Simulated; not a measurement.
**B2H (doublet): SPW92, PBE, r2SCAN, PBE0, B3LYP over a scan of the distance B1–B2, cc-pVTZ**

Aim: run B2H (doublet) with these functionals over a scan of the distance B1–B2, and hold them against the top wave-function level at the same points.

Method: cc-pVTZ, all electrons in the functionals; program: unnamed code, Gaussian basis.

The runs, in order: SPW92, PBE, r2SCAN, PBE0, B3LYP, at 1.376 Å; 1.523 Å; 1.686 Å; 2.092 Å; 2.884 Å; 4.182 Å.

**1. The geometry**

The geometry derives from a PBE0/def2-TZVP stationary point (not a proven minimum). One bond is set to the value named and the two fragments are kept rigid.

3 atoms, charge 0, spin multiplicity 2.

Atoms are counted from 1 here; the program's logs count them from 0.

Bond lengths: B1–B2 1.523 Å, B1–H3 1.177 Å. Angles: B2–B1–H3 180.0°.

No dispersion term is added. B3LYP takes the VWN-RPA correlation.

The geometry shown and the zero of energy belong to the point 1.523 Å. The yardstick, UCCSD(T), and other wave-function levels (R restricted, U unrestricted, valence and pair active spaces) come from earlier runs.

**2. SPW92, 1.376 Å**

File in.yaml:

```yaml
crystal:
  periodic: [false, false, false]
  atoms:
    - {symbol: B, position_ang: [0.000000, 0.000000, 0.066185]}
    - {symbol: B, position_ang: [0.000000, 0.000000, -1.309815]}
    - {symbol: H, position_ang: [0.000000, 0.000000, 1.243629]}
basis:
  gaussian: {orbitals: cc-pVTZ}
magnetization: {spin_polarized: true, initial_magnetization: 1}
hamiltonian: {xc: {name: SPW92}}
```

Run with:

```
$ dft run in.yaml --threads 1 --pin off --events-out ev --progress --plain --max-ram 2816MiB --backend cpu
```

Standard output, shortened:

```text
Functional definition: SPW92
  name "SPW92"
  cite "Dirac, Proc. Camb. Phil. Soc. 26, 376 (1930) doi:10.1017/S0305004100016108"
  cite "Slater, Phys. Rev. 81, 385 (1951) doi:10.1103/PhysRev.81.385"
  cite "Perdew & Wang, Phys. Rev. B 45, 13244 (1992) doi:10.1103/PhysRevB.45.13244"
[...]
484 factors; their error is unknown
[...]
mean field -1346.18166073 eV, -49.4712635571 hartree, gradient 8.6e-6 eV, S^2 1.752078; 14 other end points of the search recorded, 0 dependent functions left out
reference -1346.18168864 eV, -49.4712645828 hartree; 6, 5 occupied and 68, 69 virtual orbitals, 484 factors
Total energy: -1346.18168864 eV, -49.4712645828 hartree
```

Run time: 2.9 s. Hardware: 1 thread of AMD EPYC 7R13, shared host.

From the report: ⟨S²⟩ of the determinant 1.752 (pure doublet: 0.75). The determinant of SPW92 (⟨S²⟩ 1.75) is far from a pure spin state, so its energy mixes those of several spin states; that is harmless only where they are near-degenerate.

**3. SPW92, 1.523 Å**

File in.yaml:

```yaml
crystal:
  periodic: [false, false, false]
  atoms:
    - {symbol: B, position_ang: [0.000000, 0.000000, 0.115089]}
    - {symbol: B, position_ang: [0.000000, 0.000000, -1.407623]}
    - {symbol: H, position_ang: [0.000000, 0.000000, 1.292533]}
basis:
  gaussian: {orbitals: cc-pVTZ}
magnetization: {spin_polarized: true, initial_magnetization: 1}
hamiltonian: {xc: {name: SPW92}}
```

The command is unchanged.

Standard output, shortened:

```text
Functional definition: SPW92
  name "SPW92"
  cite "Dirac, Proc. Camb. Phil. Soc. 26, 376 (1930) doi:10.1017/S0305004100016108"
  cite "Slater, Phys. Rev. 81, 385 (1951) doi:10.1103/PhysRev.81.385"
  cite "Perdew & Wang, Phys. Rev. B 45, 13244 (1992) doi:10.1103/PhysRevB.45.13244"
[...]
484 factors; their error is unknown
[...]
mean field -1346.64780717 eV, -49.4883941228 hartree, gradient 2.7e-6 eV, S^2 1.752059; 14 other end points of the search recorded, 0 dependent functions left out
reference -1346.64783516 eV, -49.4883951516 hartree; 6, 5 occupied and 68, 69 virtual orbitals, 484 factors
Total energy: -1346.64783516 eV, -49.4883951516 hartree
```

Run time: 3.9 s. Hardware: 1 thread of AMD EPYC 7R13, shared host.

From the report: ⟨S²⟩ of the determinant 1.752 (pure doublet: 0.75). The determinant of SPW92 (⟨S²⟩ 1.75) is far from a pure spin state, so its energy mixes those of several spin states; that is harmless only where they are near-degenerate.

**4. SPW92, 1.686 Å**

File in.yaml:

```yaml
crystal:
  periodic: [false, false, false]
  atoms:
    - {symbol: B, position_ang: [0.000000, 0.000000, 0.169519]}
    - {symbol: B, position_ang: [0.000000, 0.000000, -1.516481]}
    - {symbol: H, position_ang: [0.000000, 0.000000, 1.346963]}
basis:
  gaussian: {orbitals: cc-pVTZ}
magnetization: {spin_polarized: true, initial_magnetization: 1}
hamiltonian: {xc: {name: SPW92}}
```

The command is unchanged.

Standard output, shortened:

```text
Functional definition: SPW92
  name "SPW92"
  cite "Dirac, Proc. Camb. Phil. Soc. 26, 376 (1930) doi:10.1017/S0305004100016108"
  cite "Slater, Phys. Rev. 81, 385 (1951) doi:10.1103/PhysRev.81.385"
  cite "Perdew & Wang, Phys. Rev. B 45, 13244 (1992) doi:10.1103/PhysRevB.45.13244"
[...]
484 factors; their error is unknown
[...]
mean field -1346.34353835 eV, -49.4772124501 hartree, gradient 7.9e-6 eV, S^2 1.700648; 28 other end points of the search recorded, 0 dependent functions left out
reference -1346.34356630 eV, -49.4772134772 hartree; 6, 5 occupied and 68, 69 virtual orbitals, 484 factors
Total energy: -1346.34356630 eV, -49.4772134772 hartree
```

Wall time 6 s (1 thread of AMD EPYC 7R13, shared host).

From the report: ⟨S²⟩ of the determinant 1.701 (pure doublet: 0.75). The determinant of SPW92 (⟨S²⟩ 1.70) is far from a pure spin state, so its energy mixes those of several spin states; that is harmless only where they are near-degenerate.

From 1.523 Å: +0.304 eV.

**5. SPW92, 2.092 Å**

File in.yaml:

```yaml
crystal:
  periodic: [false, false, false]
  atoms:
    - {symbol: B, position_ang: [0.000000, 0.000000, 0.304852]}
    - {symbol: B, position_ang: [0.000000, 0.000000, -1.787148]}
    - {symbol: H, position_ang: [0.000000, 0.000000, 1.482296]}
basis:
  gaussian: {orbitals: cc-pVTZ}
magnetization: {spin_polarized: true, initial_magnetization: 1}
hamiltonian: {xc: {name: SPW92}}
```

Same command.

Standard output, shortened:

```text
Functional definition: SPW92
  name "SPW92"
  cite "Dirac, Proc. Camb. Phil. Soc. 26, 376 (1930) doi:10.1017/S0305004100016108"
  cite "Slater, Phys. Rev. 81, 385 (1951) doi:10.1103/PhysRev.81.385"
  cite "Perdew & Wang, Phys. Rev. B 45, 13244 (1992) doi:10.1103/PhysRevB.45.13244"
[...]
484 factors; their error is unknown
[...]
mean field -1345.18558251 eV, -49.4346583576 hartree, gradient 4.6e-6 eV, S^2 0.870373; 15 other end points of the search recorded, 0 dependent functions left out
reference -1345.18561121 eV, -49.4346594124 hartree; 6, 5 occupied and 68, 69 virtual orbitals, 484 factors
Total energy: -1345.18561121 eV, -49.4346594124 hartree
```

Wall time 4 s (1 thread of AMD EPYC 7R13, shared host).

From the report: ⟨S²⟩ of the determinant 0.870 (pure doublet: 0.75).

From 1.523 Å: +1.462 eV.

**6. SPW92, 2.884 Å**

File in.yaml:

```yaml
crystal:
  periodic: [false, false, false]
  atoms:
    - {symbol: B, position_ang: [0.000000, 0.000000, 0.568852]}
    - {symbol: B, position_ang: [0.000000, 0.000000, -2.315148]}
    - {symbol: H, position_ang: [0.000000, 0.000000, 1.746296]}
basis:
  gaussian: {orbitals: cc-pVTZ}
magnetization: {spin_polarized: true, initial_magnetization: 1}
hamiltonian: {xc: {name: SPW92}}
```

Same command.

Standard output, shortened:

```text
Functional definition: SPW92
  name "SPW92"
  cite "Dirac, Proc. Camb. Phil. Soc. 26, 376 (1930) doi:10.1017/S0305004100016108"
  cite "Slater, Phys. Rev. 81, 385 (1951) doi:10.1103/PhysRev.81.385"
  cite "Perdew & Wang, Phys. Rev. B 45, 13244 (1992) doi:10.1103/PhysRevB.45.13244"
[...]
484 factors; their error is unknown
[...]
mean field -1343.36608415 eV, -49.3677930264 hartree, gradient 8.8e-6 eV, S^2 0.751550; 13 other end points of the search recorded, 0 dependent functions left out
reference -1343.36611423 eV, -49.3677941319 hartree; 6, 5 occupied and 68, 69 virtual orbitals, 484 factors
Total energy: -1343.36611423 eV, -49.3677941319 hartree
```

Run time: 1.7 s. Hardware: 1 thread of AMD EPYC 7R13, shared host.

From the report: ⟨S²⟩ of the determinant 0.752 (pure doublet: 0.75).

From 1.523 Å: +3.282 eV.

**7. SPW92, 4.182 Å**

File in.yaml:

```yaml
crystal:
  periodic: [false, false, false]
  atoms:
    - {symbol: B, position_ang: [0.000000, 0.000000, 1.001519]}
    - {symbol: B, position_ang: [0.000000, 0.000000, -3.180481]}
    - {symbol: H, position_ang: [0.000000, 0.000000, 2.178963]}
basis:
  gaussian: {orbitals: cc-pVTZ}
magnetization: {spin_polarized: true, initial_magnetization: 1}
hamiltonian: {xc: {name: SPW92}}
```

Same command.

Standard output, shortened:

```text
Functional definition: SPW92
  name "SPW92"
  cite "Dirac, Proc. Camb. Phil. Soc. 26, 376 (1930) doi:10.1017/S0305004100016108"
  cite "Slater, Phys. Rev. 81, 385 (1951) doi:10.1103/PhysRev.81.385"
  cite "Perdew & Wang, Phys. Rev. B 45, 13244 (1992) doi:10.1103/PhysRevB.45.13244"
[...]
484 factors; their error is unknown
[...]
mean field -1342.33729721 eV, -49.3299858037 hartree, gradient 4.4e-6 eV, S^2 0.752297; 13 other end points of the search recorded, 0 dependent functions left out
reference -1342.33732974 eV, -49.3299869989 hartree; 6, 5 occupied and 68, 69 virtual orbitals, 484 factors
Total energy: -1342.33732974 eV, -49.3299869989 hartree
```

It took 2.7 s on 1 thread of AMD EPYC 7R13, shared host.

From the report: ⟨S²⟩ of the determinant 0.752 (pure doublet: 0.75).

From 1.523 Å: +4.311 eV.

**8. PBE, 1.376 Å**

File in.yaml:

```yaml
crystal:
  periodic: [false, false, false]
  atoms:
    - {symbol: B, position_ang: [0.000000, 0.000000, 0.066185]}
    - {symbol: B, position_ang: [0.000000, 0.000000, -1.309815]}
    - {symbol: H, position_ang: [0.000000, 0.000000, 1.243629]}
basis:
  gaussian: {orbitals: cc-pVTZ}
magnetization: {spin_polarized: true, initial_magnetization: 1}
hamiltonian: {xc: {name: PBE}}
output: {orbitals: {seedname: orbitals}}
```

The command is unchanged.

Standard output, shortened:

```text
Functional definition: PBE
  name "PBE"
  cite "Perdew, Burke & Ernzerhof, Phys. Rev. Lett. 77, 3865 (1996) doi:10.1103/PhysRevLett.77.3865"
  parent pbe
[...]
484 factors; their error is unknown
[...]
mean field -1360.03395750 eV, -49.9803260740 hartree, gradient 6.2e-6 eV, S^2 1.755430; 12 other end points of the search recorded, 0 dependent functions left out
reference -1360.03398978 eV, -49.9803272602 hartree; 6, 5 occupied and 68, 69 virtual orbitals, 484 factors
Total energy: -1360.03398978 eV, -49.9803272602 hartree
```

Wall time 5.5 s (1 thread of AMD EPYC 7R13, shared host).

From the report: ⟨S²⟩ of the determinant 1.755 (pure doublet: 0.75). The determinant of PBE (⟨S²⟩ 1.76) is far from a pure spin state, so its energy mixes those of several spin states; that is harmless only where they are near-degenerate.

**9. PBE, 1.523 Å**

File in.yaml:

```yaml
crystal:
  periodic: [false, false, false]
  atoms:
    - {symbol: B, position_ang: [0.000000, 0.000000, 0.115089]}
    - {symbol: B, position_ang: [0.000000, 0.000000, -1.407623]}
    - {symbol: H, position_ang: [0.000000, 0.000000, 1.292533]}
basis:
  gaussian: {orbitals: cc-pVTZ}
magnetization: {spin_polarized: true, initial_magnetization: 1}
hamiltonian: {xc: {name: PBE}}
output: {orbitals: {seedname: orbitals}}
```

Same command.

Standard output, shortened:

```text
Functional definition: PBE
  name "PBE"
  cite "Perdew, Burke & Ernzerhof, Phys. Rev. Lett. 77, 3865 (1996) doi:10.1103/PhysRevLett.77.3865"
  parent pbe
[...]
484 factors; their error is unknown
[...]
mean field -1360.53277035 eV, -49.9986571082 hartree, gradient 6.5e-6 eV, S^2 1.755527; 12 other end points of the search recorded, 0 dependent functions left out
reference -1360.53280275 eV, -49.9986582988 hartree; 6, 5 occupied and 68, 69 virtual orbitals, 484 factors
Total energy: -1360.53280275 eV, -49.9986582988 hartree
```

It took 6 s on 1 thread of AMD EPYC 7R13, shared host.

From the report: ⟨S²⟩ of the determinant 1.756 (pure doublet: 0.75). The determinant of PBE (⟨S²⟩ 1.76) is far from a pure spin state, so its energy mixes those of several spin states; that is harmless only where they are near-degenerate.

**10. PBE, 1.686 Å**

File in.yaml:

```yaml
crystal:
  periodic: [false, false, false]
  atoms:
    - {symbol: B, position_ang: [0.000000, 0.000000, 0.169519]}
    - {symbol: B, position_ang: [0.000000, 0.000000, -1.516481]}
    - {symbol: H, position_ang: [0.000000, 0.000000, 1.346963]}
basis:
  gaussian: {orbitals: cc-pVTZ}
magnetization: {spin_polarized: true, initial_magnetization: 1}
hamiltonian: {xc: {name: PBE}}
output: {orbitals: {seedname: orbitals}}
```

Launched as before.

Standard output, shortened:

```text
Functional definition: PBE
  name "PBE"
  cite "Perdew, Burke & Ernzerhof, Phys. Rev. Lett. 77, 3865 (1996) doi:10.1103/PhysRevLett.77.3865"
  parent pbe
[...]
484 factors; their error is unknown
[...]
mean field -1360.25330830 eV, -49.9883870674 hartree, gradient 4.2e-6 eV, S^2 1.702491; 23 other end points of the search recorded, 0 dependent functions left out
reference -1360.25334070 eV, -49.9883882579 hartree; 6, 5 occupied and 68, 69 virtual orbitals, 484 factors
Total energy: -1360.25334070 eV, -49.9883882579 hartree
```

It took 12 s on 1 thread of AMD EPYC 7R13, shared host.

From the report: ⟨S²⟩ of the determinant 1.702 (pure doublet: 0.75). The determinant of PBE (⟨S²⟩ 1.70) is far from a pure spin state, so its energy mixes those of several spin states; that is harmless only where they are near-degenerate.

From 1.523 Å: +0.279 eV.

**11. PBE, 2.092 Å**

File in.yaml:

```yaml
crystal:
  periodic: [false, false, false]
  atoms:
    - {symbol: B, position_ang: [0.000000, 0.000000, 0.304852]}
    - {symbol: B, position_ang: [0.000000, 0.000000, -1.787148]}
    - {symbol: H, position_ang: [0.000000, 0.000000, 1.482296]}
basis:
  gaussian: {orbitals: cc-pVTZ}
magnetization: {spin_polarized: true, initial_magnetization: 1}
hamiltonian: {xc: {name: PBE}}
output: {orbitals: {seedname: orbitals}}
```

The command is unchanged.

Standard output, shortened:

```text
Functional definition: PBE
  name "PBE"
  cite "Perdew, Burke & Ernzerhof, Phys. Rev. Lett. 77, 3865 (1996) doi:10.1103/PhysRevLett.77.3865"
  parent pbe
[...]
484 factors; their error is unknown
[...]
mean field -1359.09623038 eV, -49.9458652378 hartree, gradient 2.1e-5 eV, S^2 1.143521; 15 other end points of the search recorded, 0 dependent functions left out
reference -1359.09626384 eV, -49.9458664674 hartree; 6, 5 occupied and 68, 69 virtual orbitals, 484 factors
Total energy: -1359.09626384 eV, -49.9458664674 hartree
```

Wall time 6 s (1 thread of AMD EPYC 7R13, shared host).

From the report: ⟨S²⟩ of the determinant 1.144 (pure doublet: 0.75).

From 1.523 Å: +1.437 eV.

**12. PBE, 2.884 Å**

File in.yaml:

```yaml
crystal:
  periodic: [false, false, false]
  atoms:
    - {symbol: B, position_ang: [0.000000, 0.000000, 0.568852]}
    - {symbol: B, position_ang: [0.000000, 0.000000, -2.315148]}
    - {symbol: H, position_ang: [0.000000, 0.000000, 1.746296]}
basis:
  gaussian: {orbitals: cc-pVTZ}
magnetization: {spin_polarized: true, initial_magnetization: 1}
hamiltonian: {xc: {name: PBE}}
output: {orbitals: {seedname: orbitals}}
```

The command is unchanged.

Standard output, shortened:

```text
Functional definition: PBE
  name "PBE"
  cite "Perdew, Burke & Ernzerhof, Phys. Rev. Lett. 77, 3865 (1996) doi:10.1103/PhysRevLett.77.3865"
  parent pbe
[...]
484 factors; their error is unknown
[...]
mean field -1357.31347082 eV, -49.8803500326 hartree, gradient 1.6e-5 eV, S^2 0.755071; 10 other end points of the search recorded, 0 dependent functions left out
reference -1357.31350612 eV, -49.8803513299 hartree; 6, 5 occupied and 68, 69 virtual orbitals, 484 factors
Total energy: -1357.31350612 eV, -49.8803513299 hartree
```

It took 5.5 s on 1 thread of AMD EPYC 7R13, shared host.

From the report: ⟨S²⟩ of the determinant 0.755 (pure doublet: 0.75).

From 1.523 Å: +3.219 eV.

(Continued in part 2 of 3.)
